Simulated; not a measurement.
# CH3+ (triplet): the correlation ladder at distance C1–H3 = 3.603 Å, cc-pVDZ, part 2 of 2

Gaussian basis; cc-pVDZ, core rule «outside noble gas», up to 1 orbitals frozen. The steps go on from the part before.

**8. CCSDT(Q) on UHF**

File in.yaml:

```yaml
crystal:
  periodic: [false, false, false]
  atoms:
    - {symbol: C, position_ang: [0.000000, 0.000000, -0.114167]}
    - {symbol: H, position_ang: [0.000000, 0.683459, -1.064202]}
    - {symbol: H, position_ang: [0.000000, 0.000000, 3.488833]}
    - {symbol: H, position_ang: [0.000000, -0.683459, -1.064202]}
basis:
  gaussian: {orbitals: cc-pVDZ}
total_charge: 1
magnetization: {spin_polarized: true, initial_magnetization: 2}
correlation: {method: ccsdt_q, electrons: outside_noble_gas}
```

The run is started by

```sh
$ dft run in.yaml --threads 1 --pin off --events-out ev --progress --plain --max-ram 2393MiB
```

What it wrote:

```text
Functional definition: HF
  name "HF"
  cite "Fock, Z. Phys. 61, 126 (1930) doi:10.1007/BF01340294"
  parent pbe
  exchange = exact_x
  correlation = 0
496 factors; integrals over basis functions are off by at most 1.8e-7 eV
mean field evaluation 1: about -1055.3565 eV, gradient 1.6e1 eV
mean field evaluation 2: about -1055.3572 eV, gradient 1.6e1 eV
mean field evaluation 4: about -1060.0254 eV, gradient 7.7e0 eV
mean field evaluation 8: about -1060.4712 eV, gradient 1.6e-1 eV
mean field evaluation 16: about -1060.4622 eV, gradient 8.3e-1 eV
mean field evaluation 32: about -1059.8949 eV, gradient 1.0e-3 eV
mean field evaluation 64: about -1059.8913 eV, gradient 6.6e-1 eV
mean field evaluation 96: about -1060.4568 eV, gradient 7.4e-1 eV
mean field evaluation 128: about -1057.9348 eV, gradient 1.4e0 eV
mean field evaluation 160: about -1060.4668 eV, gradient 4.1e-1 eV
mean field evaluation 192: about -1058.5672 eV, gradient 3.9e-2 eV
mean field evaluation 224: about -1056.8058 eV, gradient 6.6e-2 eV
mean field evaluation 256: about -1060.4681 eV, gradient 3.8e-1 eV
mean field evaluation 288: about -1058.9406 eV, gradient 6.7e-2 eV
mean field evaluation 320: about -1057.9767 eV, gradient 4.9e-4 eV
mean field evaluation 352: about -1059.8909 eV, gradient 4.4e-1 eV
mean field evaluation 384: about -1057.6050 eV, gradient 7.0e-2 eV
mean field evaluation 416: about -1057.0747 eV, gradient 3.3e-4 eV
mean field evaluation 448: about -1059.8950 eV, gradient 3.5e-4 eV
mean field evaluation 480: about -1059.3436 eV, gradient 2.6e-1 eV
mean field evaluation 512: about -1058.9407 eV, gradient 6.1e-4 eV
mean field evaluation 544: about -1057.0747 eV, gradient 2.3e-3 eV
mean field evaluation 576: about -1059.8950 eV, gradient 1.1e-6 eV
mean field -1060.47215166 eV, -38.9716327595 hartree, gradient 9.3e-7 eV, S^2 2.008258; 15 other end points of the search recorded, 0 dependent functions left out
determinant -1060.47215166 eV, -38.9716327595 hartree, with singles and doubles -1063.33849303 eV, -39.0769688620 hartree
determinant -1059.89501491 eV, -38.9504233754 hartree, with singles and doubles -1062.13148383 eV, -39.0326120923 hartree
determinant -1059.34694500 eV, -38.9302821776 hartree, with singles and doubles -1061.99511560 eV, -39.0276006523 hartree
determinant -1058.94065347 eV, -38.9153512394 hartree, with singles and doubles -1062.06921518 eV, -39.0303237615 hartree
determinant -1058.56720758 eV, -38.9016273561 hartree, with singles and doubles -1061.29248122 eV, -39.0017793148 hartree
determinant -1057.97668376 eV, -38.8799260057 hartree, with singles and doubles -1061.13205024 eV, -38.9958835853 hartree
determinant -1057.60514374 eV, -38.8662721620 hartree, with singles and doubles -1061.30075231 eV, -39.0020832719 hartree
determinant -1057.07467121 eV, -38.8467776560 hartree, with singles and doubles -1060.39436391 eV, -38.9687741125 hartree
1 core orbitals not correlated: weight in the atoms' cores, before any rotation towards them, 1.000 or more for the frozen orbitals, at most 0.000 for the correlated occupied ones
reference -1060.47215166 eV, -38.9716327595 hartree; 4, 2 occupied and 24, 26 virtual orbitals, 496 factors
second order -2.22542586 eV of doubles, -0.00000000 eV of singles
cycle   1  -2.65813549 eV  change   -4.3e-1 eV  update   4.8e-2
cycle   2  -2.89743000 eV  change   -2.4e-1 eV  update   2.2e-2
cycle   3  -2.91499169 eV  change   -1.8e-2 eV  update   7.9e-3
cycle   4  -2.92009200 eV  change   -5.1e-3 eV  update   3.0e-3
cycle   5  -2.92015217 eV  change   -6.0e-5 eV  update   1.1e-3
cycle   6  -2.92027123 eV  change   -1.2e-4 eV  update   3.8e-4
cycle   7  -2.92041915 eV  change   -1.5e-4 eV  update   1.7e-4
cycle   8  -2.92027884 eV  change    1.4e-4 eV  update   7.0e-5
cycle   9  -2.92029015 eV  change   -1.1e-5 eV  update   2.1e-5
cycle  10  -2.92030643 eV  change   -1.6e-5 eV  update   6.7e-6
cycle  11  -2.92030472 eV  change    1.7e-6 eV  update   2.2e-6
cycle  12  -2.92030321 eV  change    1.5e-6 eV  update   8.3e-7
cycle  13  -2.92030252 eV  change    6.9e-7 eV  update   3.4e-7
perturbative correction -0.00172766 eV, -0.0000634904 hartree
Total energy: -1063.39418184 eV, -39.0790153881 hartree
```

Wall time 2.9 s (1 thread of Intel Xeon Platinum 8488C, shared host).

From the report: ⟨S²⟩ of the determinant 2.008 (pure triplet: 2.00); correlation -2.9220 eV; T1 0.012; largest double amplitude 0.06.

**9. CASSCF and MRCISD+Q, 4 electrons in 4 orbitals**

in.yaml: that of step 8 with these lines changed.

```diff
@@ -10,3 +10,3 @@
 total_charge: 1
-magnetization: {spin_polarized: true, initial_magnetization: 2}
-correlation: {method: ccsdt_q, electrons: outside_noble_gas}
+magnetization: {spin_polarized: false, initial_magnetization: 2}
+correlation: {method: fic_mrcisd_q, electrons: outside_noble_gas, active_space: {window: {electrons: 4, orbitals: 4}}}
```

Same command.

What it wrote:

```text
Functional definition: HF
  name "HF"
  cite "Fock, Z. Phys. 61, 126 (1930) doi:10.1007/BF01340294"
  parent pbe
  exchange = exact_x
  correlation = 0
261 factors; integrals over basis functions are off by at most 1.9e-3 eV
mean field evaluation 1: about -1055.3978 eV, gradient 1.9e1 eV
mean field evaluation 2: about -1055.3983 eV, gradient 1.9e1 eV
mean field evaluation 4: about -1059.9931 eV, gradient 9.7e0 eV
mean field evaluation 8: about -1060.4034 eV, gradient 4.9e-2 eV
mean field evaluation 16: about -1056.9418 eV, gradient 1.1e-2 eV
mean field evaluation 32: about -1058.8346 eV, gradient 4.3e-1 eV
mean field -1060.40344072 eV, -38.9691076794 hartree, gradient 2.7e-6 eV, S^2 2.000000; 4 other end points of the search recorded, 0 dependent functions left out
reference -1060.40344072 eV, -38.9691076794 hartree; 5, 3 occupied and 24, 26 virtual orbitals, 261 factors
state -1060.97863390 eV, -38.9902456387 hartree
contracted CI cycle   1: correlation 0.00000000 eV, 0.0000000000 hartree, residual 1.23e1 eV
contracted CI cycle   2: correlation -2.18729413 eV, -0.0803815769 hartree, residual 2.57e0 eV
contracted CI cycle   3: correlation -2.29747066 eV, -0.0844304893 hartree, residual 8.16e-1 eV
contracted CI cycle   4: correlation -2.31099083 eV, -0.0849273467 hartree, residual 3.24e-1 eV
contracted CI cycle   5: correlation -2.31342012 eV, -0.0850166214 hartree, residual 1.62e-1 eV
contracted CI cycle   6: correlation -2.31408423 eV, -0.0850410268 hartree, residual 8.88e-2 eV
contracted CI cycle   7: correlation -2.31427448 eV, -0.0850480184 hartree, residual 4.12e-2 eV
contracted CI cycle   8: correlation -2.31430692 eV, -0.0850492108 hartree, residual 1.43e-2 eV
contracted CI cycle   9: correlation -2.31431103 eV, -0.0850493616 hartree, residual 5.46e-3 eV
contracted CI cycle  10: correlation -2.31431168 eV, -0.0850493855 hartree, residual 2.15e-3 eV
contracted CI cycle  11: correlation -2.31431177 eV, -0.0850493888 hartree, residual 7.97e-4 eV
state -1060.97863390 eV, -38.9902456387 hartree; corrected -1063.39639412 eV, -39.0790966881 hartree
Total energy: -1063.39639412 eV, -39.0790966881 hartree
```

Run time: 0.45 s. Hardware: 1 thread of Intel Xeon Platinum 8488C, shared host.

From the report: 36 determinants; active occupations 1.97, 1.00, 1.00, 0.03.

**10. CASSCF and NEVPT2, 4 electrons in 4 orbitals**

in.yaml: that of step 9 with these lines changed.

```diff
@@ -11,2 +11,2 @@
 magnetization: {spin_polarized: false, initial_magnetization: 2}
-correlation: {method: fic_mrcisd_q, electrons: outside_noble_gas, active_space: {window: {electrons: 4, orbitals: 4}}}
+correlation: {method: sc_nevpt2, electrons: outside_noble_gas, active_space: {window: {electrons: 4, orbitals: 4}}}
```

The command is unchanged.

What it wrote:

```text
Functional definition: HF
  name "HF"
  cite "Fock, Z. Phys. 61, 126 (1930) doi:10.1007/BF01340294"
  parent pbe
  exchange = exact_x
  correlation = 0
261 factors; integrals over basis functions are off by at most 1.9e-3 eV
mean field evaluation 1: about -1055.3978 eV, gradient 1.9e1 eV
mean field evaluation 2: about -1055.3983 eV, gradient 1.9e1 eV
mean field evaluation 4: about -1059.9931 eV, gradient 9.7e0 eV
mean field evaluation 8: about -1060.4034 eV, gradient 4.9e-2 eV
mean field evaluation 16: about -1056.9418 eV, gradient 1.1e-2 eV
mean field evaluation 32: about -1058.8346 eV, gradient 4.3e-1 eV
mean field -1060.40344072 eV, -38.9691076794 hartree, gradient 2.7e-6 eV, S^2 2.000000; 4 other end points of the search recorded, 0 dependent functions left out
reference -1060.40344072 eV, -38.9691076794 hartree; 5, 3 occupied and 24, 26 virtual orbitals, 261 factors
state -1060.97863390 eV, -38.9902456387 hartree
state -1060.97863390 eV, -38.9902456387 hartree; corrected -1062.74474574 eV, -39.0551490516 hartree
Total energy: -1062.74474574 eV, -39.0551490516 hartree
```

Run time: 0.33 s. Hardware: 1 thread of Intel Xeon Platinum 8488C, shared host.

From the report: 36 determinants; active occupations 1.97, 1.00, 1.00, 0.03.

**11. CASSCF and MRCISD+Q, 6 electrons in 7 orbitals**

in.yaml: that of step 10 with these lines changed.

```diff
@@ -11,2 +11,2 @@
 magnetization: {spin_polarized: false, initial_magnetization: 2}
-correlation: {method: sc_nevpt2, electrons: outside_noble_gas, active_space: {window: {electrons: 4, orbitals: 4}}}
+correlation: {method: fic_mrcisd_q, electrons: outside_noble_gas, active_space: {window: {electrons: 6, orbitals: 7}, shells: [{species: C, l: s, shell: 2}, {species: C, l: p, shell: 2}, {species: H, l: s, shell: 1}]}}
```

Launched as before.

What it wrote:

```text
Functional definition: HF
  name "HF"
  cite "Fock, Z. Phys. 61, 126 (1930) doi:10.1007/BF01340294"
  parent pbe
  exchange = exact_x
  correlation = 0
496 factors; integrals over basis functions are off by at most 1.8e-7 eV
mean field evaluation 1: about -1055.3978 eV, gradient 1.9e1 eV
mean field evaluation 2: about -1055.3983 eV, gradient 1.9e1 eV
mean field evaluation 4: about -1059.9931 eV, gradient 9.7e0 eV
mean field evaluation 8: about -1060.4034 eV, gradient 4.9e-2 eV
mean field evaluation 16: about -1056.9418 eV, gradient 1.1e-2 eV
mean field evaluation 32: about -1058.8346 eV, gradient 4.3e-1 eV
mean field -1060.40345224 eV, -38.9691081024 hartree, gradient 2.7e-6 eV, S^2 2.000000; 4 other end points of the search recorded, 0 dependent functions left out
reference -1060.40345224 eV, -38.9691081024 hartree; 5, 3 occupied and 24, 26 virtual orbitals, 496 factors
state -1061.95427061 eV, -39.0260996265 hartree
contracted CI cycle   1: correlation 0.00000000 eV, 0.0000000000 hartree, residual 1.01e1 eV
contracted CI cycle   2: correlation -1.36402561 eV, -0.0501270165 hartree, residual 1.86e0 eV
contracted CI cycle   3: correlation -1.40472705 eV, -0.0516227668 hartree, residual 3.02e-1 eV
contracted CI cycle   4: correlation -1.40587742 eV, -0.0516650423 hartree, residual 5.84e-2 eV
contracted CI cycle   5: correlation -1.40592004 eV, -0.0516666085 hartree, residual 1.20e-2 eV
contracted CI cycle   6: correlation -1.40592176 eV, -0.0516666717 hartree, residual 2.40e-3 eV
contracted CI cycle   7: correlation -1.40592183 eV, -0.0516666742 hartree, residual 4.96e-4 eV
state -1061.95427061 eV, -39.0260996265 hartree; corrected -1063.39022966 eV, -39.0788701483 hartree
Total energy: -1063.39022966 eV, -39.0788701483 hartree
Checks for a lower state left out: starts, orbital_swaps
```

Wall time 0.99 s (1 thread of Intel Xeon Platinum 8488C, shared host).

From the report: 321 determinants; active occupations 1.97, 1.96, 1.00, 1.00, 0.04, 0.02, 0.01.

**12. CASSCF and NEVPT2, 6 electrons in 7 orbitals**

File in.yaml:

```yaml
crystal:
  periodic: [false, false, false]
  atoms:
    - {symbol: C, position_ang: [0.000000, 0.000000, -0.114167]}
    - {symbol: H, position_ang: [0.000000, 0.683459, -1.064202]}
    - {symbol: H, position_ang: [0.000000, 0.000000, 3.488833]}
    - {symbol: H, position_ang: [0.000000, -0.683459, -1.064202]}
basis:
  gaussian: {orbitals: cc-pVDZ}
total_charge: 1
magnetization: {spin_polarized: false, initial_magnetization: 2}
correlation: {method: sc_nevpt2, electrons: outside_noble_gas, active_space: {window: {electrons: 6, orbitals: 7}, shells: [{species: C, l: s, shell: 2}, {species: C, l: p, shell: 2}, {species: H, l: s, shell: 1}]}}
```

The command is unchanged.

What it wrote:

```text
Functional definition: HF
  name "HF"
  cite "Fock, Z. Phys. 61, 126 (1930) doi:10.1007/BF01340294"
  parent pbe
  exchange = exact_x
  correlation = 0
496 factors; integrals over basis functions are off by at most 1.8e-7 eV
mean field evaluation 1: about -1055.3978 eV, gradient 1.9e1 eV
mean field evaluation 2: about -1055.3983 eV, gradient 1.9e1 eV
mean field evaluation 4: about -1059.9931 eV, gradient 9.7e0 eV
mean field evaluation 8: about -1060.4034 eV, gradient 4.9e-2 eV
mean field evaluation 16: about -1056.9418 eV, gradient 1.1e-2 eV
mean field evaluation 32: about -1058.8346 eV, gradient 4.3e-1 eV
mean field -1060.40345224 eV, -38.9691081024 hartree, gradient 2.7e-6 eV, S^2 2.000000; 4 other end points of the search recorded, 0 dependent functions left out
reference -1060.40345224 eV, -38.9691081024 hartree; 5, 3 occupied and 24, 26 virtual orbitals, 496 factors
state -1061.95427061 eV, -39.0260996265 hartree
state -1061.95427061 eV, -39.0260996265 hartree; corrected -1063.05838280 eV, -39.0666750011 hartree
Total energy: -1063.05838280 eV, -39.0666750011 hartree
Checks for a lower state left out: starts, orbital_swaps
```

It took 0.57 s on 1 thread of Intel Xeon Platinum 8488C, shared host.

From the report: 321 determinants; active occupations 1.97, 1.96, 1.00, 1.00, 0.04, 0.02, 0.01.

**13. Full CI**

in.yaml: that of step 12 with these lines changed.

```diff
@@ -11,2 +11,2 @@
 magnetization: {spin_polarized: false, initial_magnetization: 2}
-correlation: {method: sc_nevpt2, electrons: outside_noble_gas, active_space: {window: {electrons: 6, orbitals: 7}, shells: [{species: C, l: s, shell: 2}, {species: C, l: p, shell: 2}, {species: H, l: s, shell: 1}]}}
+correlation: {method: fci, electrons: outside_noble_gas}
```

Same command.

What it wrote:

```text
Functional definition: HF
  name "HF"
  cite "Fock, Z. Phys. 61, 126 (1930) doi:10.1007/BF01340294"
  parent pbe
  exchange = exact_x
  correlation = 0
496 factors; integrals over basis functions are off by at most 1.8e-7 eV
mean field evaluation 1: about -1055.3978 eV, gradient 1.9e1 eV
mean field evaluation 2: about -1055.3983 eV, gradient 1.9e1 eV
mean field evaluation 4: about -1059.9931 eV, gradient 9.7e0 eV
mean field evaluation 8: about -1060.4034 eV, gradient 4.9e-2 eV
mean field evaluation 16: about -1056.9418 eV, gradient 1.1e-2 eV
mean field evaluation 32: about -1058.8346 eV, gradient 4.3e-1 eV
mean field -1060.40345224 eV, -38.9691081024 hartree, gradient 2.7e-6 eV, S^2 2.000000; 4 other end points of the search recorded, 0 dependent functions left out
mean field evaluation 64: about -1060.4722 eV, gradient 1.2e-3 eV
mean field evaluation 96: about -1058.9408 eV, gradient 2.3e-3 eV
determinant -1060.40345224 eV, -38.9691081024 hartree, with singles and doubles -1063.33388750 eV, -39.0767996119 hartree
determinant -1056.94174115 eV, -38.8418925664 hartree, with singles and doubles -1060.38827805 eV, -38.9685504612 hartree
1 core orbitals not correlated: weight in the atoms' cores, before any rotation towards them, 1.000 or more for the frozen orbitals, at most 0.000 for the correlated occupied ones
reference -1060.40345224 eV, -38.9691081024 hartree; 4, 2 occupied and 24, 26 virtual orbitals, 496 factors
state -1063.39454372 eV, -39.0790286869 hartree
Total energy: -1063.39454372 eV, -39.0790286869 hartree
```

It took 10 s on 1 thread of Intel Xeon Platinum 8488C, shared host; peak memory 0.33 GiB.

From the report: 2,701,046 determinants, symmetry A1.

**14. How many determinants matter**

Natural occupations of the FCI state about the gap (report; correlated orbitals 1 to 10): 1.956, 1.940, 1.000, 0.993, 0.037, 0.024, 0.019, 0.006, 0.006, 0.005. The count of effectively unpaired electrons, Σ n²(2 − n)², is 2.03; a single determinant of this spin has 2.

**15. The ladder**

The yardstick is full CI for this spin, exact in this basis with these frozen cores. Rows without a time come out of other runs: HF, MP2 and CCSD of CCSD(T), CCSDT of CCSDT(Q), CASSCF and MRCISD of the multireference runs. The times of RCCSD(T), UCCSD(T) include forces.

Differences are taken before rounding.

| method | energy from the lowest RHF (kcal/mol) | from FCI (kcal/mol) | time |
| --- | --- | --- | --- |
| RHF | 0.00 | +68.98 |  |
| UHF | -1.58 | +67.39 |  |
| RMP2 | -52.89 | +16.08 |  |
| UMP2 | -52.90 | +16.07 |  |
| CISD | -66.04 | +2.93 | 0.51 s |
| RCCSD | -67.39 | +1.59 |  |
| UCCSD | -67.41 | +1.56 |  |
| RCCSD(T) | -68.59 | +0.39 | 6 s |
| UCCSD(T) | -68.59 | +0.39 | 1.4 s |
| BCCD(T) | -68.59 | +0.39 | 0.81 s |
| RCCSDT | -68.92 | +0.05 |  |
| UCCSDT | -68.93 | +0.05 |  |
| RCCSDT(Q) | -68.96 | +0.01 | 2.8 s |
| UCCSDT(Q) | -68.97 | +0.01 | 2.9 s |
| CASSCF pair | -13.26 | +55.71 |  |
| NEVPT2 pair | -53.99 | +14.98 | 0.33 s |
| MRCISD pair | -66.63 | +2.34 |  |
| MRCISD+Q pair | -69.02 | -0.04 | 0.45 s |
| CASSCF valence | -35.76 | +33.21 |  |
| NEVPT2 valence | -61.22 | +7.75 | 0.57 s |
| MRCISD valence | -68.18 | +0.79 |  |
| MRCISD+Q valence | -68.88 | +0.10 | 0.99 s |
| FCI | -68.98 | 0 | 10 s |

Among the levels timed on like hardware and quicker than the yardstick, those that no quicker one beats, quickest first: NEVPT2 pair (0.33 s, +14.98 kcal/mol); MRCISD+Q pair (0.45 s, -0.04 kcal/mol); RCCSDT(Q) (2.8 s, +0.01 kcal/mol); UCCSDT(Q) (2.9 s, +0.01 kcal/mol).

**16. What came out**

This closing draws on all 2 parts.

```
                         quantity                                                                                                               value
         FCI below the RHF energy                                                                                                          -2.9911 eV
                    RMP2 from FCI                                                                                                     +16.08 kcal/mol
                    UMP2 from FCI                                                                                                     +16.07 kcal/mol
                   RCCSD from FCI                                                                                                      +1.59 kcal/mol
                RCCSD(T) from FCI                                                                                                      +0.39 kcal/mol
                UCCSD(T) from FCI                                                                                                      +0.39 kcal/mol
               RCCSDT(Q) from FCI                                                                                                      +0.01 kcal/mol
               UCCSDT(Q) from FCI                                                                                                      +0.01 kcal/mol
             NEVPT2 pair from FCI                                                                                                     +14.98 kcal/mol
           MRCISD+Q pair from FCI                                                                                                      -0.04 kcal/mol
          NEVPT2 valence from FCI                                                                                                      +7.75 kcal/mol
levels within 1 kcal/mol (43 meV)  RCCSD(T), UCCSD(T), BCCD(T), RCCSDT, UCCSDT, RCCSDT(Q), UCCSDT(Q), MRCISD+Q pair, MRCISD valence, MRCISD+Q valence
                    T1 diagnostic                                                                                                               0.015
   effectively unpaired electrons                                                                                                                2.03
```

RCCSD(T) misses by +0.39 kcal/mol, 0.6 % of the correlation energy. One determinant dominates. Of the multireference levels listed MRCISD+Q pair comes nearest in total energy (-0.04 kcal/mol), which doesn't show that its space is the better one. These misses are within one basis, not against nature; the frozen cores of restricted and unrestricted runs differ, which can shift their rows.

UCCSDT(Q) reaches 0.01 kcal/mol from the reference in 2.9 s, where FCI took 10 s; the quickest level in the cost chart, NEVPT2 pair, takes 0.33 s and misses by 14.98 kcal/mol.
